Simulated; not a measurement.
In PBE+D3(BJ) (plane waves, PAW), Os in the hcp (Mg type) structure (P6_3/mmc) relaxes to a = 2.736 Å, c = 4.323 Å. Os has 12 nearest neighbours from 2.68 Å (anticuboctahedral).

Electronic character: metallic (no gap).

Measured, for comparison: V (Å³/atom) 13.85 [static lattice; 0 K; as given in K. Lejaeghere, V. Van Speybroeck, G. Van Oost et al., Critical reviews in solid state and materials sciences (2013), arXiv:1204.2733] against 14.01. The calculation is for a static lattice.

Symmetry was held in the PBE+D3(BJ) relaxation. The run is not spin-polarised. The pairwise dispersion correction was not fitted to metals. Axis ratios of metals converge slowly with the k-mesh, so a and c are less sure than the volume. Spin–orbit coupling is left out wherever it is not named.

Potentials: the earlier of the program's two PAW sets.
